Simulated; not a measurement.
# SiCl2 (singlet): relaxing a cheap start

Aim: relax a generated start of SiCl2 (singlet) and see which bonds hold.

Method: RKS PBE0/def2-SVP; program: unnamed code, Gaussian basis.

### 1 Starting geometry

3 atoms, charge 0, spin multiplicity 1.

Atoms are counted from 1 here; the program's logs count them from 0.

Bond lengths: Cl1–Si2 2.057 Å, Si2–Cl3 2.057 Å. Angles: Cl1–Si2–Cl3 117.9°.

The start is a generated structure. Sticks and bond lists go by distance. 

### 2 Relaxation

Contents of in.yaml:

```yaml
crystal:
  periodic: [false, false, false]
  atoms:
    - {symbol: Cl, position_ang: [0.210150, 1.758070, 0.309370]}
    - {symbol: Si, position_ang: [-0.620530, -0.008440, -0.340060]}
    - {symbol: Cl, position_ang: [0.410380, -1.749630, 0.030690]}
basis:
  gaussian: {orbitals: def2-SVP}
hamiltonian: {xc: pbe0}
relax: {f_tol: 0.01, max_steps: 150}
```

Started as:

```sh
dft run in.yaml --threads 1 --pin off --events-out ev --progress --plain --max-ram 24576MiB --backend cuda --devices 0, --max-vram 18GiB
```

The program printed (excerpt; [...] marks lines left out):

```text
Functional definition: PBE0
  name "PBE0"
  cite "Adamo & Barone, J. Chem. Phys. 110, 6158 (1999) doi:10.1063/1.478522"
  cite "Perdew, Burke & Ernzerhof, Phys. Rev. Lett. 77, 3865 (1996) doi:10.1103/PhysRevLett.77.3865"
  parent pbe
[...]
515 factors; integrals over basis functions are off by at most 1.1e-4 eV
[...]
mean field -32902.40620578 eV, -1209.1411260103 hartree, gradient 3.8e-5 eV, S^2 0.000000; 0 other end points of the search recorded, 0 dependent functions left out
[...]
reference -32902.40622446 eV, -1209.1411266971 hartree; 24, 24 occupied and 30, 30 virtual orbitals, 515 factors
relax step   1: F+E_penalty+E_count = -32902.40620578 eV  Δ(F+E_penalty+E_count) = +0.000e0 eV  max|allowed force component| = 1.689e0 eV/Å  Δτ_max = 0.0000 Å  (23 SCF iters, accepted)
[...]
relax step   3: F+E_penalty+E_count = -32902.65056860 eV  Δ(F+E_penalty+E_count) = -1.770e-2 eV  max|allowed force component| = 1.252e-1 eV/Å  Δτ_max = 0.0180 Å  (24 SCF iters, accepted)
[...]
relax step   4: F+E_penalty+E_count = -32902.65126701 eV  Δ(F+E_penalty+E_count) = -6.984e-4 eV  max|allowed force component| = 4.542e-3 eV/Å  Δτ_max = 0.0040 Å  (22 SCF iters, accepted)
515 factors; integrals over basis functions are off by at most 1.2e-4 eV
mean field -32902.65126701 eV, -1209.1501318445 hartree, gradient 1.9e-5 eV, S^2 0.000000; 1 other end points of the search recorded, 0 dependent functions left out
[...]
reference -32902.65128478 eV, -1209.1501324977 hartree; 24, 24 occupied and 30, 30 virtual orbitals, 515 factors
Total energy: -32902.65128478 eV, -1209.1501324977 hartree
Atom 0 at     0.295179     1.615770     0.340094 Å, force    -0.001030    -0.004542    -0.001065 eV/Å
Atom 1 at    -0.774247    -0.010494    -0.424295 Å, force     0.002573     0.000039     0.001411 eV/Å
Atom 2 at     0.479069    -1.605276     0.084201 Å, force    -0.001543     0.004502    -0.000345 eV/Å
Dipole moment:    -0.173265    -0.002349    -0.094951 e Å
```

Wall time 17 s (1 × NVIDIA H100 80GB HBM3 with 1 thread of AMD EPYC 7R13 (Zen 3), shared host); peak host memory 0.77 GiB.

The steps of the relaxation:

| step | energy from step 1 (eV) | largest force component (eV/Å) |
| --- | --- | --- |
| 1 | 0.0000 | 1.6891 |
| 2 | -0.2267 | 0.6322 |
| 3 | -0.2444 | 0.1252 |
| 4 | -0.2451 | 0.0045 |

Bond lengths before and after, largest changes first:

| bond | before (Å) | after (Å) | change (Å) |
| --- | --- | --- | --- |
| Si2–Cl3 | 2.057 | 2.091 | +0.034 |
| Cl1–Si2 | 2.057 | 2.091 | +0.034 |

Mulliken charges at the end point, from the report:

| atom | value (e) |
| --- | --- |
| Cl1 | -0.25 |
| Si2 | 0.50 |
| Cl3 | -0.25 |

At the end: Bond lengths: Cl1–Si2 2.091 Å, Si2–Cl3 2.091 Å. Angles: Cl1–Si2–Cl3 101.4°.

### 3 What came out

| quantity | value |
| --- | --- |
| steps | 4 |
| energy gained | 0.245 eV |
| shift from the start (rms) | 0.171 Å |
| total energy | -32902.6513 eV |
| dipole moment | 0.95 D |

In words: The bonds of the start are those of the end. Si2–Cl3 went from 2.057 to 2.091 Å. No vibrations were run, so this is a stationary point, not a proven minimum, and this spin need not be the ground state's.
